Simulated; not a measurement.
**CHSi (doublet): one geometry, many settings at distance C2–H3 = 1.079 Å**

Aim: run CHSi (doublet) at one geometry under a spread of methods and options, and see what each costs and gives.

Computed with an electronic-structure code, Gaussian basis. Level: the settings change from run to run.

16 further runs of the same task are left out: 10 that didn't finish, 6 set aside as unsound or not needed.

## (1) The geometry

The geometry derives from a PBE0/def2-TZVP stationary point (not a proven minimum). One bond is set to the value named and the two fragments are kept rigid.

3 atoms, charge 0, spin multiplicity 2.

Atoms are counted from 1 here; the program's logs count them from 0.

Bond lengths: Si1–C2 1.682 Å, C2–H3 1.079 Å. Angles: Si1–C2–H3 180.0°.

## (2) MP2 on UHF/cc-pVDZ

Contents of in.yaml:

```yaml
crystal:
  periodic: [false, false, false]
  atoms:
    - {symbol: Si, position_ang: [0.000000, 0.000000, 1.481442]}
    - {symbol: C, position_ang: [0.000000, 0.000000, -0.201009]}
    - {symbol: H, position_ang: [0.000000, 0.000000, -1.280432]}
basis:
  gaussian: {orbitals: cc-pVDZ}
magnetization: {spin_polarized: true, initial_magnetization: 1}
correlation: {method: mp2, electrons: all}
output: {forces: true}
```

On the command line:

```bash
$ dft run in.yaml --threads 1 --pin off --events-out ev --progress --plain --max-ram 2393MiB
```

The program printed:

```text
Functional definition: HF
  name "HF"
  cite "Fock, Z. Phys. 61, 126 (1930) doi:10.1007/BF01340294"
  parent pbe
  exchange = exact_x
  correlation = 0
362 factors; integrals over basis functions are off by at most 9.4e-4 eV
mean field evaluation 1: about -8903.8534 eV, gradient 1.3e1 eV
mean field evaluation 2: about -8903.8560 eV, gradient 1.3e1 eV
mean field evaluation 4: about -8904.9836 eV, gradient 1.6e0 eV
mean field evaluation 8: about -8905.0400 eV, gradient 3.9e-1 eV
mean field evaluation 16: about -8905.1381 eV, gradient 2.5e-3 eV
mean field evaluation 32: about -8905.1385 eV, gradient 9.0e-3 eV
mean field evaluation 64: about -8904.0335 eV, gradient 4.9e0 eV
mean field evaluation 96: about -8903.8210 eV, gradient 2.2e-5 eV
mean field -8905.13814216 eV, -327.2577906049 hartree, gradient 9.6e-6 eV, S^2 1.080662; 10 other end points of the search recorded, 0 dependent functions left out
reference -8905.13814216 eV, -327.2577906049 hartree; 11, 10 occupied and 26, 27 virtual orbitals, 362 factors
second order -4.79523065 eV of doubles, -0.00000000 eV of singles
the calculation of the forces begins
Total energy: -8909.93337280 eV, -327.4340120808 hartree
Atom 0 at     0.000000     0.000000     1.481442 Å, force    -0.000000    -0.000000    -1.461339 eV/Å
Atom 1 at     0.000000     0.000000    -0.201009 Å, force    -0.000000    -0.000000     1.784182 eV/Å
Atom 2 at     0.000000     0.000000    -1.280432 Å, force     0.000000    -0.000000    -0.322844 eV/Å
Dipole moment:     0.000000     0.000000     0.094809 e Å
```

Wall time 0.99 s (1 thread of Arm Neoverse V1, shared host).

From the report: ⟨S²⟩ of the determinant 1.081 (pure doublet: 0.75).

## (3) MRCISD+Q(relaxed)(3,5)/6-31G*

Contents of in.yaml:

```yaml
crystal:
  periodic: [false, false, false]
  atoms:
    - {symbol: Si, position_ang: [0.000000, 0.000000, 1.481442]}
    - {symbol: C, position_ang: [0.000000, 0.000000, -0.201009]}
    - {symbol: H, position_ang: [0.000000, 0.000000, -1.280432]}
basis:
  gaussian: {orbitals: "6-31G*"}
magnetization: {spin_polarized: false, initial_magnetization: 1}
correlation: {method: fic_mrcisd_q_relaxed, electrons: outside_noble_gas, active_space: {window: {electrons: 3, orbitals: 5}, states: [{multiplicity: 2, weights: [1, 1, 1]}], root: 0}}
```

Launched as before.

The program printed:

```text
Functional definition: HF
  name "HF"
  cite "Fock, Z. Phys. 61, 126 (1930) doi:10.1007/BF01340294"
  parent pbe
  exchange = exact_x
  correlation = 0
594 factors; integrals over basis functions are off by at most 1.9e-7 eV
mean field evaluation 1: about -8903.4964 eV, gradient 1.5e1 eV
mean field evaluation 2: about -8903.5144 eV, gradient 1.5e1 eV
mean field evaluation 4: about -8904.3215 eV, gradient 2.9e0 eV
mean field evaluation 8: about -8904.3619 eV, gradient 3.1e-1 eV
mean field evaluation 16: about -8904.3648 eV, gradient 9.5e-7 eV
mean field evaluation 32: about -8904.3648 eV, gradient 3.9e-3 eV
mean field evaluation 64: about -8894.9846 eV, gradient 3.3e0 eV
mean field evaluation 96: about -8901.7592 eV, gradient 4.1e0 eV
mean field -8904.36481200 eV, -327.2293712458 hartree, gradient 9.5e-7 eV, S^2 0.750000; 9 other end points of the search recorded, 0 dependent functions left out
reference -8904.36481200 eV, -327.2293712458 hartree; 11, 10 occupied and 25, 26 virtual orbitals, 594 factors
state -8905.40734831 eV, -327.2676837485 hartree
state -8905.36758780 eV, -327.2662225765 hartree
state -8901.70644140 eV, -327.1316779280 hartree
contracted CI cycle   1: correlation 0.00000000 eV, 0.0000000000 hartree, residual 1.73e1 eV
contracted CI cycle   2: correlation -4.28434958 eV, -0.1574469429 hartree, residual 2.96e0 eV
contracted CI cycle   3: correlation -4.43410068 eV, -0.1629501943 hartree, residual 1.28e0 eV
contracted CI cycle   4: correlation -4.46371326 eV, -0.1640384365 hartree, residual 5.15e-1 eV
contracted CI cycle   5: correlation -4.46963203 eV, -0.1642559475 hartree, residual 1.96e-1 eV
contracted CI cycle   6: correlation -4.47033459 eV, -0.1642817663 hartree, residual 8.19e-2 eV
contracted CI cycle   7: correlation -4.47047961 eV, -0.1642870955 hartree, residual 3.63e-2 eV
contracted CI cycle   8: correlation -4.47050816 eV, -0.1642881448 hartree, residual 1.34e-2 eV
contracted CI cycle   9: correlation -4.47051202 eV, -0.1642882867 hartree, residual 5.27e-3 eV
contracted CI cycle  10: correlation -4.47051258 eV, -0.1642883072 hartree, residual 1.75e-3 eV
contracted CI cycle  11: correlation -4.47051265 eV, -0.1642883095 hartree, residual 6.29e-4 eV
state -8905.40734831 eV, -327.2676837485 hartree; corrected -8910.27856451 eV, -327.4466976418 hartree
contracted CI cycle   1: correlation 0.00000000 eV, 0.0000000000 hartree, residual 1.74e1 eV
contracted CI cycle   2: correlation -4.31451741 eV, -0.1585555904 hartree, residual 3.00e0 eV
contracted CI cycle   3: correlation -4.46621815 eV, -0.1641304896 hartree, residual 1.32e0 eV
contracted CI cycle   4: correlation -4.49766975 eV, -0.1652863146 hartree, residual 5.04e-1 eV
contracted CI cycle   5: correlation -4.50340614 eV, -0.1654971232 hartree, residual 1.83e-1 eV
contracted CI cycle   6: correlation -4.50400591 eV, -0.1655191644 hartree, residual 7.44e-2 eV
contracted CI cycle   7: correlation -4.50412053 eV, -0.1655233765 hartree, residual 3.24e-2 eV
contracted CI cycle   8: correlation -4.50414202 eV, -0.1655241662 hartree, residual 1.17e-2 eV
contracted CI cycle   9: correlation -4.50414482 eV, -0.1655242692 hartree, residual 4.41e-3 eV
contracted CI cycle  10: correlation -4.50414523 eV, -0.1655242840 hartree, residual 1.58e-3 eV
contracted CI cycle  11: correlation -4.50414528 eV, -0.1655242859 hartree, residual 5.86e-4 eV
state -8905.36758780 eV, -327.2662225765 hartree; corrected -8910.27812127 eV, -327.4466813533 hartree
contracted CI cycle   1: correlation 0.00000000 eV, 0.0000000000 hartree, residual 1.72e1 eV
contracted CI cycle   2: correlation -4.28205282 eV, -0.1573625385 hartree, residual 2.60e0 eV
contracted CI cycle   3: correlation -4.41727446 eV, -0.1623318421 hartree, residual 8.51e-1 eV
contracted CI cycle   4: correlation -4.43017642 eV, -0.1628059807 hartree, residual 4.71e-1 eV
contracted CI cycle   5: correlation -4.43658494 eV, -0.1630414894 hartree, residual 3.15e-1 eV
contracted CI cycle   6: correlation -4.44178744 eV, -0.1632326775 hartree, residual 4.24e-1 eV
contracted CI cycle   7: correlation -4.42904609 eV, -0.1627644417 hartree, residual 7.40e-1 eV
contracted CI cycle   8: correlation -4.43496731 eV, -0.1629820424 hartree, residual 1.50e-1 eV
contracted CI cycle   9: correlation -4.43547925 eV, -0.1630008559 hartree, residual 5.64e-2 eV
contracted CI cycle  10: correlation -4.43555013 eV, -0.1630034608 hartree, residual 2.60e-2 eV
contracted CI cycle  11: correlation -4.43556279 eV, -0.1630039261 hartree, residual 1.58e-2 eV
contracted CI cycle  12: correlation -4.43556907 eV, -0.1630041567 hartree, residual 8.11e-3 eV
contracted CI cycle  13: correlation -4.43557086 eV, -0.1630042226 hartree, residual 4.90e-3 eV
contracted CI cycle  14: correlation -4.43557422 eV, -0.1630043461 hartree, residual 1.82e-2 eV
contracted CI cycle  15: correlation -4.43556908 eV, -0.1630041570 hartree, residual 6.47e-3 eV
contracted CI cycle  16: correlation -4.43556988 eV, -0.1630041864 hartree, residual 2.15e-3 eV
contracted CI cycle  17: correlation -4.43556998 eV, -0.1630041903 hartree, residual 1.11e-3 eV
state -8901.70644140 eV, -327.1316779280 hartree; corrected -8906.54356932 eV, -327.3094391006 hartree
Total energy: -8910.27856451 eV, -327.4466976418 hartree
```

Run time: 2.8 s. Hardware: 1 thread of Arm Neoverse V1, shared host.

From the report: 50 determinants; active occupations (of the averaged states) 1.35, 1.22, 0.30, 0.13, 0.00.

## (4) CCSD(T)/cc-pVDZ

Contents of in.yaml:

```yaml
crystal:
  periodic: [false, false, false]
  atoms:
    - {symbol: Si, position_ang: [0.000000, 0.000000, 1.481442]}
    - {symbol: C, position_ang: [0.000000, 0.000000, -0.201009]}
    - {symbol: H, position_ang: [0.000000, 0.000000, -1.280432]}
basis:
  gaussian: {orbitals: cc-pVDZ}
magnetization: {spin_polarized: true, initial_magnetization: 1}
hamiltonian: {xc: {name: r2SCAN}}
correlation: {method: ccsd_t, electrons: valence}
output: {forces: true}
```

The command is unchanged.

The program printed:

```text
Functional definition: r2SCAN
  name "r2SCAN"
  cite "Furness, Kaplan, Ning, Perdew & Sun, J. Phys. Chem. Lett. 11, 8208 (2020) doi:10.1021/acs.jpclett.0c02405"
  cite "Furness, Kaplan, Ning, Perdew & Sun, J. Phys. Chem. Lett. 11, 9248 (2020) doi:10.1021/acs.jpclett.0c03077"
  parent r2scan
  parameter k0 = 0.174
  parameter k1 = 0.065
  parameter a1 = 4.9479
  exchange = r2scan_x(k0 = k0, k1 = k1, a1 = a1)
  correlation = r2scan_c
362 factors; integrals over basis functions are off by at most 9.4e-4 eV
mean field evaluation 1: about -8908.0164 eV, gradient 5.0e1 eV
mean field evaluation 2: about -8908.0151 eV, gradient 5.0e1 eV
mean field evaluation 4: about -8921.9191 eV, gradient 1.2e1 eV
mean field evaluation 8: about -8925.2674 eV, gradient 5.4e-1 eV
mean field evaluation 16: about -8925.2771 eV, gradient 1.4e-3 eV
mean field evaluation 32: about -8923.7046 eV, gradient 1.0e-4 eV
mean field evaluation 64: about -8925.2551 eV, gradient 8.3e-1 eV
mean field evaluation 96: about -8917.0075 eV, gradient 7.6e0 eV
mean field -8925.27706052 eV, -327.9978822040 hartree, gradient 5.5e-7 eV, S^2 0.760454; 4 other end points of the search recorded, 0 dependent functions left out
6 core orbitals not correlated: weight in the atoms' cores, before any rotation towards them, 1.000 or more for the frozen orbitals, at most 0.000 for the correlated occupied ones
reference -8904.75886714 eV, -327.2438525052 hartree; 5, 4 occupied and 26, 27 virtual orbitals, 362 factors
second order -5.33519674 eV of doubles, -0.16221125 eV of singles
cycle   1  -5.74457054 eV  change   -2.5e-1 eV  update   7.6e-2
cycle   2  -5.95766201 eV  change   -2.1e-1 eV  update   2.7e-2
cycle   3  -6.02067762 eV  change   -6.3e-2 eV  update   1.3e-2
cycle   4  -6.02370894 eV  change   -3.0e-3 eV  update   4.8e-3
cycle   5  -6.02533629 eV  change   -1.6e-3 eV  update   2.6e-3
cycle   6  -6.02555945 eV  change   -2.2e-4 eV  update   1.4e-3
cycle   7  -6.02610299 eV  change   -5.4e-4 eV  update   5.7e-4
cycle   8  -6.02607288 eV  change    3.0e-5 eV  update   2.0e-4
cycle   9  -6.02604675 eV  change    2.6e-5 eV  update   9.7e-5
cycle  10  -6.02606335 eV  change   -1.7e-5 eV  update   4.7e-5
cycle  11  -6.02606207 eV  change    1.3e-6 eV  update   2.1e-5
cycle  12  -6.02605895 eV  change    3.1e-6 eV  update   8.4e-6
cycle  13  -6.02605418 eV  change    4.8e-6 eV  update   3.3e-6
cycle  14  -6.02605267 eV  change    1.5e-6 eV  update   1.1e-6
cycle  15  -6.02605311 eV  change   -4.4e-7 eV  update   4.3e-7
perturbative correction -0.27323225 eV, -0.0100411000 hartree
the calculation of the forces begins
Total energy: -8911.05815250 eV, -327.4753469723 hartree
Atom 0 at     0.000000     0.000000     1.481442 Å, force     0.000000     0.000000     1.405361 eV/Å
Atom 1 at     0.000000     0.000000    -0.201009 Å, force    -0.000000    -0.000000    -0.822993 eV/Å
Atom 2 at     0.000000     0.000000    -1.280432 Å, force     0.000000     0.000000    -0.582367 eV/Å
Dipole moment:    -0.000000    -0.000000    -0.095968 e Å
```

Run time: 9.5 s. Hardware: 1 thread of Arm Neoverse V1, shared host.

From the report: ⟨S²⟩ of the determinant 0.760 (pure doublet: 0.75); correlation -6.2993 eV; T1 0.011; largest double amplitude 0.12. The orbitals are Kohn-Sham ones, so correlation energy and T1 don't compare with those on Hartree-Fock orbitals.

## (5) MRCISD+Q(relaxed)(5,6)/def2-SVP

Contents of in.yaml:

```yaml
crystal:
  periodic: [false, false, false]
  atoms:
    - {symbol: Si, position_ang: [0.000000, 0.000000, 1.481442]}
    - {symbol: C, position_ang: [0.000000, 0.000000, -0.201009]}
    - {symbol: H, position_ang: [0.000000, 0.000000, -1.280432]}
basis:
  gaussian: {orbitals: def2-SVP}
magnetization: {spin_polarized: false, initial_magnetization: 1}
correlation: {method: fic_mrcisd_q_relaxed, electrons: outside_noble_gas, active_space: {window: {electrons: 5, orbitals: 6}}}
```

Launched as before.

The program printed:

```text
Functional definition: HF
  name "HF"
  cite "Fock, Z. Phys. 61, 126 (1930) doi:10.1007/BF01340294"
  parent pbe
  exchange = exact_x
  correlation = 0
365 factors; integrals over basis functions are off by at most 7.0e-4 eV
mean field evaluation 1: about -8900.4151 eV, gradient 1.7e1 eV
mean field evaluation 2: about -8900.4153 eV, gradient 1.7e1 eV
mean field evaluation 4: about -8901.4569 eV, gradient 2.6e0 eV
mean field evaluation 8: about -8901.4994 eV, gradient 8.4e-3 eV
mean field evaluation 16: about -8899.0443 eV, gradient 3.1e-1 eV
mean field evaluation 32: about -8899.1550 eV, gradient 1.4e0 eV
mean field -8901.49941945 eV, -327.1240700117 hartree, gradient 2.3e-6 eV, S^2 0.750000; 6 other end points of the search recorded, 0 dependent functions left out
reference -8901.49941945 eV, -327.1240700117 hartree; 11, 10 occupied and 26, 27 virtual orbitals, 365 factors
state -8903.27176910 eV, -327.1892026601 hartree
contracted CI cycle   1: correlation 0.00000000 eV, 0.0000000000 hartree, residual 1.62e1 eV
contracted CI cycle   2: correlation -3.75883337 eV, -0.1381345785 hartree, residual 3.52e0 eV
contracted CI cycle   3: correlation -3.98301540 eV, -0.1463731162 hartree, residual 1.39e0 eV
contracted CI cycle   4: correlation -4.02046206 eV, -0.1477492555 hartree, residual 6.44e-1 eV
contracted CI cycle   5: correlation -4.02827922 eV, -0.1480365309 hartree, residual 3.46e-1 eV
contracted CI cycle   6: correlation -4.03006379 eV, -0.1481021127 hartree, residual 1.78e-1 eV
contracted CI cycle   7: correlation -4.03064414 eV, -0.1481234401 hartree, residual 7.59e-2 eV
contracted CI cycle   8: correlation -4.03075264 eV, -0.1481274272 hartree, residual 3.80e-2 eV
contracted CI cycle   9: correlation -4.03077845 eV, -0.1481283758 hartree, residual 1.99e-2 eV
contracted CI cycle  10: correlation -4.03078623 eV, -0.1481286618 hartree, residual 8.92e-3 eV
contracted CI cycle  11: correlation -4.03078773 eV, -0.1481287169 hartree, residual 3.86e-3 eV
contracted CI cycle  12: correlation -4.03078802 eV, -0.1481287277 hartree, residual 1.74e-3 eV
contracted CI cycle  13: correlation -4.03078808 eV, -0.1481287298 hartree, residual 7.39e-4 eV
state -8903.27176910 eV, -327.1892026601 hartree; corrected -8907.63960271 eV, -327.3497175846 hartree
state -8903.08192746 eV, -327.1822261086 hartree
contracted CI cycle   1: correlation -0.00000000 eV, -0.0000000000 hartree, residual 1.72e1 eV
contracted CI cycle   2: correlation -4.05271510 eV, -0.1489345331 hartree, residual 2.94e0 eV
contracted CI cycle   3: correlation -4.19580997 eV, -0.1541931725 hartree, residual 1.10e0 eV
contracted CI cycle   4: correlation -4.21606673 eV, -0.1549375945 hartree, residual 3.86e-1 eV
contracted CI cycle   5: correlation -4.21893058 eV, -0.1550428390 hartree, residual 1.62e-1 eV
contracted CI cycle   6: correlation -4.21946595 eV, -0.1550625137 hartree, residual 6.69e-2 eV
contracted CI cycle   7: correlation -4.21955982 eV, -0.1550659632 hartree, residual 2.68e-2 eV
contracted CI cycle   8: correlation -4.21957374 eV, -0.1550664750 hartree, residual 1.30e-2 eV
contracted CI cycle   9: correlation -4.21957690 eV, -0.1550665909 hartree, residual 5.83e-3 eV
contracted CI cycle  10: correlation -4.21957769 eV, -0.1550666200 hartree, residual 2.46e-3 eV
contracted CI cycle  11: correlation -4.21957782 eV, -0.1550666248 hartree, residual 1.01e-3 eV
state -8903.08192746 eV, -327.1822261086 hartree; corrected -8907.61909337 eV, -327.3489638804 hartree
state -8903.27176910 eV, -327.1892026601 hartree; corrected -8907.63960271 eV, -327.3497175846 hartree
Total energy: -8907.63960271 eV, -327.3497175846 hartree
```

Wall time 3.2 s (1 thread of Arm Neoverse V1, shared host).

From the report: 76 determinants; active occupations 1.97, 1.93, 0.98, 0.07, 0.02, 0.02.

## (6) The runs in one table

Where basis and cores are those of an earlier UCCSDT(Q)/cc-pVDZ run (-8911.1645 eV), and the state is the same kind, the miss against it is given.

```tsv
level	correlated	functions	energy (eV)	from UCCSDT(Q) (meV)	time
MP2 on UHF/cc-pVDZ	all	37	-8909.9334		0.99 s
MRCISD+Q(relaxed)(3,5)/6-31G* (lowest root of an average)	outside noble gas	36	-8910.2786		2.8 s
CCSD(T)/cc-pVDZ (on r2SCAN orbitals)	valence	37	-8911.0582	106.3	9.5 s
MRCISD+Q(relaxed)(5,6)/def2-SVP	outside noble gas	37	-8907.6396		3.2 s
```

## (7) Summary of results

```
quantity                                        value
    runs                                            4
quickest                   MP2 on UHF/cc-pVDZ, 0.99 s
 slowest  CCSD(T)/cc-pVDZ (on r2SCAN orbitals), 9.5 s
```

**Reading.** Total energies in different bases, with other cores or another treatment of relativity can't be set against each other. CCSD(T)/cc-pVDZ (on r2SCAN orbitals) took 10 times as long as MP2 on UHF/cc-pVDZ; the jobs differ in more than the method. Cores frozen from Kohn-Sham orbitals shift the total energy.
